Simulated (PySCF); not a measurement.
# C₅H₅−: fields and orbitals, part 2 of 3

For C₅H₅−, the scripts below compute its lowest excited states, probe its ring current by NICS and localise its valence orbitals.

PySCF 2.14.0; Gaussian basis, gas phase. The steps go on from the part before.

**4. Ring currents (CAM-B3LYP/def2-svp)**

The input, input.py:

```python
import numpy as np
from pyscf import gto, scf, dft
from pyscf.prop import nmr
from pyscf.data import nist

def solve(mol, dm0=None, hcore=None):
    mf = (dft.UKS if mol.spin else dft.RKS)(mol, xc='camb3lyp')
    mf.grids.level = 3
    mf.conv_tol, mf.max_cycle = 1e-8, 80
    if hcore is not None:
        mf.get_hcore = lambda *args: hcore
    mf.kernel(dm0)
    if not mf.converged:
        mf = mf.newton().run(mf.mo_coeff, mf.mo_occ, max_cycle=30)
    assert mf.converged, 'SCF not converged'
    return mf

mol = gto.M(atom='''
C     -1.05617     0.53840     0.00000
C      0.18569     1.17085     0.00000
C      1.17092     0.18521     0.00000
C      0.53799    -1.05637     0.00000
C     -0.83843    -0.83809     0.00000
H     -2.02478     1.03220     0.00000
H      0.35597     2.24465     0.00000
H      2.24478     0.35508     0.00000
H      1.03136    -2.02520     0.00000
H     -1.60737    -1.60671     0.00000
''', basis='def2-svp', charge=-1, spin=0, verbose=4)
mf = solve(mol)
vxc = nmr.rks.get_vxc_giao  # smaller grid blocks
nmr.rks.get_vxc_giao = lambda *a, **k: vxc(*a, **{**k, 'max_memory': 300})
calc = nmr.RKS(mf)
calc.cphf = True
nuclei = calc.kernel()
mo1 = calc.mo10
# ring centres and points 1 angstrom above and below them
points = np.array([
    [-0.0000, 0.0000, 0.0000],
    [-0.0000, 0.0000, 1.0000],
    [-0.0000, 0.0000, -1.0000],
]) / nist.BOHR
mol.atom_coord = lambda i, unit='Bohr': points[i]
idx = range(len(points))
sigma = (calc.dia(shielding_nuc=idx) + calc.para(mo10=mo1, shielding_nuc=idx)[0]) * nist.ALPHA**2 * 1e6
for p, t in zip(points, sigma):
    print('NICS at %8.4f %8.4f %8.4f  %8.2f ppm' % (*(p * nist.BOHR), -t.trace() / 3))
occ = mf.mo_coeff[:, mf.mo_occ > 0]
dm1 = np.array([mf.mo_coeff @ (2 * x) @ occ.T for x in mo1])
np.savez('result.npz', sigma=sigma, nuclei=nuclei, dm0=mf.make_rdm1(), dm1=dm1, e=mf.e_tot, eps=mf.mo_energy, occ=mf.mo_occ)
```

Launch:

```console
$ OMP_NUM_THREADS=1 python input.py
```

The program printed:

```text
[ENV] PYSCF_TMPDIR <dir>
[ENV] PYSCF_MAX_MEMORY 1375
[INPUT] verbose = 4
[INPUT] num. atoms = 10
[INPUT] num. electrons = 36
[INPUT] charge = -1
[INPUT] spin (= nelec alpha-beta = 2S) = 0
[INPUT] symmetry False subgroup None
[INPUT] Mole.unit = angstrom
[INPUT] Symbol           X                Y                Z      unit          X                Y                Z       unit  Magmom
[INPUT]  1 C     -1.056170000000   0.538400000000   0.000000000000 AA   -1.995872040982   1.017428545466   0.000000000000 Bohr   0.0
[INPUT]  2 C      0.185690000000   1.170850000000   0.000000000000 AA    0.350903244070   2.212585832947   0.000000000000 Bohr   0.0
[INPUT]  3 C      1.170920000000   0.185210000000   0.000000000000 AA    2.212718113776   0.349996175531   0.000000000000 Bohr   0.0
[INPUT]  4 C      0.537990000000  -1.056370000000   0.000000000000 AA    1.016653757755  -1.996249986207   0.000000000000 Bohr   0.0
[INPUT]  5 C     -0.838430000000  -0.838090000000   0.000000000000 AA   -1.584403074619  -1.583760567737   0.000000000000 Bohr   0.0
[INPUT]  6 H     -2.024780000000   1.032200000000   0.000000000000 AA   -3.826279662497   1.950575305776   0.000000000000 Bohr   0.0
[INPUT]  7 H      0.355970000000   2.244650000000   0.000000000000 AA    0.672685808561   4.241773745505   0.000000000000 Bohr   0.0
[INPUT]  8 H      2.244780000000   0.355080000000   0.000000000000 AA    4.242019409901   0.671003952311   0.000000000000 Bohr   0.0
[INPUT]  9 H      1.031360000000  -2.025200000000   0.000000000000 AA    1.948987935831  -3.827073347469   0.000000000000 Bohr   0.0
[INPUT] 10 H     -1.607370000000  -1.606710000000   0.000000000000 AA   -3.037489080842  -3.036241861600   0.000000000000 Bohr   0.0

nuclear repulsion = 150.734311848995
number of shells = 45
number of NR pGTOs = 155
number of NR cGTOs = 95
basis = def2-svp
ecp = {}

******** <class 'pyscf.dft.rks.RKS'> ********
method = RKS
initial guess = minao
damping factor = 0
level_shift factor = 0
DIIS = <class 'pyscf.scf.diis.CDIIS'>
diis_start_cycle = 1
diis_space = 8
diis_damp = 0
SCF conv_tol = 1e-08
SCF conv_tol_grad = None
SCF max_cycles = 80
direct_scf = True
direct_scf_tol = 1e-13
XC library pyscf.dft.libxc version 7.0.0
    S. Lehtola, C. Steigemann, M. J.T. Oliveira, and M. A.L. Marques.,  SoftwareX 7, 1–5 (2018)
XC functionals = camb3lyp
    T. Yanai, D. P. Tew, and N. C. Handy.,  Chem. Phys. Lett. 393, 51 (2004)
radial grids:
    Treutler-Ahlrichs [JCP 102, 346 (1995); DOI:10.1063/1.469408] (M4) radial grids

becke partition: Becke, JCP 88, 2547 (1988); DOI:10.1063/1.454033
pruning grids: <function nwchem_prune at 0x7b0d87781f80>
grids dens level: 3
symmetrized grids: False
atomic radii adjust function: <function treutler_atomic_radii_adjust at 0x7b0d87782480>
small_rho_cutoff = 0
Set gradient conv threshold to 0.0001
Initial guess from minao.
tot grids = 119632
init E= -194.185267914526
  HOMO = -0.243640568188449  LUMO = 0.0274007968822572  gap/eV = 7.37541
cycle= 1 E= -193.169226111906  delta_E= 1.02  |g|= 0.531  |ddm|= 3.75
  HOMO = 0.0695513847193343  LUMO = 0.322584984540478  gap/eV = 6.88539
cycle= 2 E= -193.186473157941  delta_E= -0.0172  |g|= 0.517  |ddm|= 1.42
  HOMO = -0.0233446646890846  LUMO = 0.29918188507326  gap/eV = 8.77639
cycle= 3 E= -193.256485210533  delta_E= -0.07  |g|= 0.0194  |ddm|= 0.664
  HOMO = -0.0279356822744774  LUMO = 0.298179880559274  gap/eV = 8.87406
cycle= 4 E= -193.256597926155  delta_E= -0.000113  |g|= 0.0042  |ddm|= 0.0544
  HOMO = -0.0273541978219428  LUMO = 0.298402215705485  gap/eV = 8.86428
cycle= 5 E= -193.25660335578  delta_E= -5.43e-06  |g|= 0.000365  |ddm|= 0.00984
  HOMO = -0.0273356668864886  LUMO = 0.298365510463644  gap/eV = 8.86278
cycle= 6 E= -193.256603403427  delta_E= -4.76e-08  |g|= 3.1e-05  |ddm|= 0.00156
  HOMO = -0.0273248459492944  LUMO = 0.298372314649051  gap/eV = 8.86267
cycle= 7 E= -193.256603403899  delta_E= -4.73e-10  |g|= 5.5e-06  |ddm|= 0.000166
  HOMO = -0.0273245669698251  LUMO = 0.298372296223675  gap/eV = 8.86266
Extra cycle  E= -193.256603403899  delta_E= 7.96e-13  |g|= 6.31e-06  |ddm|= 1.7e-05
converged SCF energy = -193.256603403899

******** <class 'pyscf.prop.nmr.rks.NMR'> for <class 'pyscf.dft.rks.RKS'> ********
gauge = GIAO
shielding for atoms range(0, 10)
Solving MO10 eq with CPHF.
CPHF conv_tol = 1e-09
CPHF max_cycle_cphf = 20

total shielding of atom 0 C
B_x [4.18811568e+01 3.22924493e+01 5.11444818e-14]
B_y [ 3.22921664e+01  8.87605786e+01 -1.55117065e-15]
B_z [ 3.46297147e-13 -2.48678111e-13  1.68967600e+02]
dia-magnetic contribution
B_x [ 2.63462242e+02 -3.81677144e+00 -1.72973240e-14]
B_y [-3.81603942e+00  2.57923000e+02  6.19115666e-14]
B_z [ 1.04532279e-12 -7.76535325e-13  2.28290906e+02]
para-magnetic contribution
B_x [-2.21581085e+02  3.61092208e+01  6.84418058e-14]
B_y [ 3.61082058e+01 -1.69162422e+02 -6.34627372e-14]
B_z [-6.99025647e-13  5.27857214e-13 -5.93233061e+01]
occ part of para-magnetism
B_x [2.36907032e+01 2.46964740e+01 3.66540136e-14]
B_y [ 2.46940099e+01  5.95403778e+01 -2.55697193e-14]
B_z [-2.72436103e-12  2.00790004e-12  1.40989721e+02]
vir part of para-magnetism
B_x [-2.45271788e+02  1.14127467e+01  3.17877922e-14]
B_y [ 1.14141958e+01 -2.28702800e+02 -3.78930180e-14]
B_z [ 2.02533539e-12 -1.48004283e-12 -2.00313027e+02]

total shielding of atom 1 C
B_x [ 1.03271405e+02 -1.23447154e+01  7.47051589e-14]
B_y [-1.23442525e+01  2.73785907e+01 -1.52325240e-13]
B_z [4.59415277e-14 1.45047623e-13 1.68967558e+02]
dia-magnetic contribution
B_x [ 2.56209088e+02  1.45890997e+00 -3.93439187e-14]
B_y [1.45830995e+00 2.65178227e+02 1.70563667e-15]
B_z [2.61126619e-13 9.62542102e-13 2.28293344e+02]
para-magnetic contribution
B_x [-1.52937683e+02 -1.38036254e+01  1.14049078e-13]
B_y [-1.38025625e+01 -2.37799637e+02 -1.54030877e-13]
B_z [-2.15185092e-13 -8.17494479e-13 -5.93257861e+01]
occ part of para-magnetism
B_x [ 7.06318418e+01 -9.44099763e+00  5.18050018e-14]
B_y [-9.43883042e+00  1.25948319e+01 -3.36557323e-16]
B_z [-5.22835455e-13 -2.74133924e-12  1.40982342e+02]
vir part of para-magnetism
B_x [-2.23569525e+02 -4.36262773e+00  6.22440758e-14]
B_y [-4.36373206e+00 -2.50394469e+02 -1.53694320e-13]
B_z [ 3.07650363e-13  1.92384477e-12 -2.00308128e+02]

total shielding of atom 2 C
B_x [ 2.73728428e+01 -1.23151300e+01 -1.06558928e-13]
B_y [-1.23160853e+01  1.03278159e+02 -1.98848195e-13]
B_z [-2.39893321e-13 -3.00774291e-13  1.68973201e+02]
dia-magnetic contribution
B_x [ 2.65179209e+02  1.45571594e+00 -3.03425008e-14]
B_y [ 1.45555800e+00  2.56208183e+02 -1.31317506e-14]
B_z [-6.79746858e-13  3.36625637e-13  2.28291954e+02]
para-magnetic contribution
B_x [-2.37806366e+02 -1.37708460e+01 -7.62164275e-14]
B_y [-1.37716433e+01 -1.52930024e+02 -1.85716445e-13]
B_z [ 4.39853537e-13 -6.37399928e-13 -5.93187530e+01]
occ part of para-magnetism
B_x [ 1.25862338e+01 -9.41845972e+00  4.63096692e-14]
B_y [-9.41759439e+00  7.06377390e+01 -4.62571555e-14]
B_z [ 1.57046997e-12 -6.26372739e-13  1.40986606e+02]
vir part of para-magnetism
B_x [-2.50392600e+02 -4.35238626e+00 -1.22526097e-13]
B_y [-4.35404888e+00 -2.23567763e+02 -1.39459289e-13]
B_z [-1.13061643e-12 -1.10271887e-14 -2.00305359e+02]

total shielding of atom 3 C
B_x [ 8.87947538e+01  3.22704637e+01 -6.34554951e-14]
B_y [ 3.22692029e+01  4.18627147e+01 -5.19287562e-14]
B_z [-9.39161931e-14  1.89304074e-13  1.68968254e+02]
dia-magnetic contribution
B_x [ 2.57918922e+02 -3.81359138e+00  1.07415507e-14]
B_y [-3.81316166e+00  2.63466230e+02 -7.08738698e-14]
B_z [-1.10968428e-12  1.02539699e-12  2.28290166e+02]
para-magnetic contribution
B_x [-1.69124169e+02  3.60840551e+01 -7.41970459e-14]
B_y [ 3.60823645e+01 -2.21603515e+02  1.89451136e-14]
B_z [ 1.01576809e-12 -8.36092916e-13 -5.93219119e+01]
occ part of para-magnetism
B_x [ 5.95635117e+01  2.46799802e+01 -1.55760258e-14]
B_y [ 2.46778849e+01  2.36694830e+01 -4.75661397e-15]
B_z [ 2.36401334e-12 -2.70168964e-12  1.40990116e+02]
vir part of para-magnetism
B_x [-2.28687680e+02  1.14040749e+01 -5.86210200e-14]
B_y [ 1.14044796e+01 -2.45272998e+02  2.37017276e-14]
B_z [-1.34824525e-12  1.86559673e-12 -2.00312028e+02]

total shielding of atom 4 C
B_x [ 6.53086082e+01 -3.99027796e+01 -1.02204686e-14]
B_y [-3.99011314e+01  6.53423242e+01  6.58439612e-14]
B_z [-2.44023242e-13 -4.33520659e-14  1.68969966e+02]
dia-magnetic contribution
B_x [2.60696130e+02 4.71576181e+00 6.01019426e-14]
B_y [4.71608751e+00 2.60692343e+02 6.46584086e-14]
B_z [-1.22656089e-12 -1.22133155e-12  2.28293566e+02]
para-magnetic contribution
B_x [-1.95387522e+02 -4.46185414e+01 -7.03224112e-14]
B_y [-4.46172189e+01 -1.95350019e+02  1.18555257e-15]
B_z [ 9.82537645e-13  1.17797948e-12 -5.93236004e+01]
occ part of para-magnetism
B_x [ 4.15981018e+01 -3.05153071e+01 -8.65083064e-14]
B_y [-3.05158194e+01  4.16237680e+01  1.33614566e-14]
B_z [3.10998623e-12 3.23620308e-12 1.40981702e+02]
vir part of para-magnetism
B_x [-2.36985623e+02 -1.41032343e+01  1.61858952e-14]
B_y [-1.41013996e+01 -2.36973787e+02 -1.21759040e-14]
B_z [-2.12744859e-12 -2.05822360e-12 -2.00305302e+02]

total shielding of atom 5 H
B_x [ 2.82326794e+01 -5.73882009e-01 -1.10027052e-15]
B_y [-5.73853726e-01  2.73990009e+01 -2.53156775e-15]
B_z [-3.83523895e-14 -9.12983006e-15  2.45006824e+01]
dia-magnetic contribution
B_x [ 4.12128809e+01 -5.84190822e+00 -4.45029296e-14]
B_y [-5.84184294e+00  3.27315848e+01  4.63039181e-14]
B_z [ 2.69074382e-13 -7.02236190e-14  2.42257087e+01]
para-magnetic contribution
B_x [-1.29802016e+01  5.26802621e+00  4.34026591e-14]
B_y [ 5.26798922e+00 -5.33258395e+00 -4.88354859e-14]
B_z [-3.07426772e-13  6.10937890e-14  2.74973664e-01]
occ part of para-magnetism
B_x [ 1.83328160e+00 -1.37862321e+00  2.53191324e-14]
B_y [-1.37869642e+00 -1.68214878e-01 -4.05827812e-14]
B_z [-2.61032343e-13 -1.62481252e-14 -7.59097729e+00]
vir part of para-magnetism
B_x [-1.48134832e+01  6.64664942e+00  1.80835268e-14]
B_y [ 6.64668564e+00 -5.16436907e+00 -8.25270470e-15]
B_z [-4.63944281e-14  7.73419141e-14  7.86595095e+00]

total shielding of atom 6 H
B_x [2.71414222e+01 2.19604050e-01 1.70147771e-14]
B_y [2.19558424e-01 2.84903052e+01 9.63421802e-15]
B_z [ 1.03881094e-15 -4.50561025e-15  2.45006905e+01]
dia-magnetic contribution
B_x [ 3.01077294e+01  2.23346148e+00 -3.89505184e-14]
B_y [ 2.23335788e+00  4.38370525e+01 -1.87890428e-14]
B_z [9.42759788e-14 1.87442253e-13 2.42257360e+01]
para-magnetic contribution
B_x [-2.96630721e+00 -2.01385743e+00  5.59652955e-14]
B_y [-2.01379946e+00 -1.53467473e+01  2.84232608e-14]
B_z [-9.32371678e-14 -1.91947863e-13  2.74954421e-01]
occ part of para-magnetism
B_x [-7.87492053e-01  5.27023210e-01  4.24862281e-14]
B_y [5.27079468e-01 2.45233976e+00 1.66526688e-14]
B_z [-1.17077494e-13 -1.93728215e-13 -7.59055602e+00]
vir part of para-magnetism
B_x [-2.17881516e+00 -2.54088064e+00  1.34790674e-14]
B_y [-2.54087892e+00 -1.77990871e+01  1.17705920e-14]
B_z [2.38403260e-14 1.78035184e-15 7.86551044e+00]

total shielding of atom 7 H
B_x [ 2.84910555e+01  2.18883596e-01 -1.77273681e-15]
B_y [2.18867310e-01 2.71410443e+01 4.11497580e-14]
B_z [-5.40763429e-14  3.64455094e-14  2.45009277e+01]
dia-magnetic contribution
B_x [ 4.38389952e+01  2.22790416e+00 -2.75594628e-15]
B_y [ 2.22804751e+00  3.01060821e+01 -1.11458160e-14]
B_z [-1.22110818e-13 -1.71009252e-13  2.42255559e+01]
para-magnetic contribution
B_x [-1.53479397e+01 -2.00902056e+00  9.83209476e-16]
B_y [-2.00918020e+00 -2.96503780e+00  5.22955741e-14]
B_z [6.80344749e-14 2.07454762e-13 2.75371761e-01]
occ part of para-magnetism
B_x [ 2.45272343e+00  5.25852357e-01 -1.80412719e-15]
B_y [ 5.25834402e-01 -7.87916097e-01  5.15358108e-14]
B_z [ 9.30268912e-14  2.92468662e-13 -7.59104526e+00]
vir part of para-magnetism
B_x [-1.78006631e+01 -2.53487292e+00  2.78733667e-15]
B_y [-2.53501460e+00 -2.17712170e+00  7.59763301e-16]
B_z [-2.49924163e-14 -8.50139005e-14  7.86641702e+00]

total shielding of atom 8 H
B_x [ 2.73988730e+01 -5.74098437e-01 -1.09349609e-14]
B_y [-5.74168230e-01  2.82335085e+01 -2.66998441e-14]
B_z [1.71971484e-14 2.02244592e-14 2.45008859e+01]
dia-magnetic contribution
B_x [ 3.27267146e+01 -5.83826891e+00  2.66507018e-14]
B_y [-5.83838641e+00  4.12177245e+01 -8.27704104e-14]
B_z [-5.48343649e-14  3.01144036e-13  2.42256627e+01]
para-magnetic contribution
B_x [-5.32784163e+00  5.26417048e+00 -3.75856627e-14]
B_y [ 5.26421818e+00 -1.29842160e+01  5.60705663e-14]
B_z [ 7.20315133e-14 -2.80919576e-13  2.75223170e-01]
occ part of para-magnetism
B_x [-1.69448672e-01 -1.37777769e+00 -4.38531242e-14]
B_y [-1.37779212e+00  1.83460751e+00  2.40650018e-14]
B_z [-3.86145979e-14 -3.14155985e-13 -7.59122656e+00]
vir part of para-magnetism
B_x [-5.15839296e+00  6.64194817e+00  6.26746148e-15]
B_y [ 6.64201031e+00 -1.48188235e+01  3.20055646e-14]
B_z [1.10646111e-13 3.32364082e-14 7.86644973e+00]

total shielding of atom 9 H
B_x [ 2.78161789e+01  7.09446604e-01 -1.02186517e-15]
B_y [7.09554585e-01 2.78157759e+01 1.44786048e-14]
B_z [5.45814055e-14 1.21112087e-14 2.45008607e+01]
dia-magnetic contribution
B_x [3.69752892e+01 7.21881535e+00 6.54793068e-14]
B_y [7.21886602e+00 3.69695787e+01 6.11960224e-14]
B_z [-3.29605626e-13 -2.04204097e-13  2.42255846e+01]
para-magnetic contribution
B_x [-9.15911032e+00 -6.50936875e+00 -6.65011720e-14]
B_y [-6.50931143e+00 -9.15380274e+00 -4.67174176e-14]
B_z [3.84187032e-13 2.16315306e-13 2.75276030e-01]
occ part of para-magnetism
B_x [ 8.33065597e-01  1.70350984e+00 -2.84757115e-14]
B_y [ 1.70342219e+00  8.31603335e-01 -4.13039060e-14]
B_z [ 3.31600753e-13  1.84590973e-13 -7.59069126e+00]
vir part of para-magnetism
B_x [-9.99217591e+00 -8.21287859e+00 -3.80254605e-14]
B_y [-8.21273362e+00 -9.98540607e+00 -5.41351163e-15]
B_z [5.25862788e-14 3.17243328e-14 7.86596729e+00]
NICS at  -0.0000   0.0000   0.0000    -14.96 ppm
NICS at  -0.0000   0.0000   1.0000    -11.64 ppm
NICS at  -0.0000   0.0000  -1.0000    -11.64 ppm
```

It took 19 s on 1 thread of Intel Xeon 6975P-C (Granite Rapids), shared host; peak memory 0.56 GiB.

**5. Analysis of result.npz**

NICS at and above the rings.

It is strongly diatropic (aromatic): NICS(0) = −15.0, NICS(1) = −11.6, NICS(1)zz = −33.5 ppm.

(Continued in part 3 of 3.)
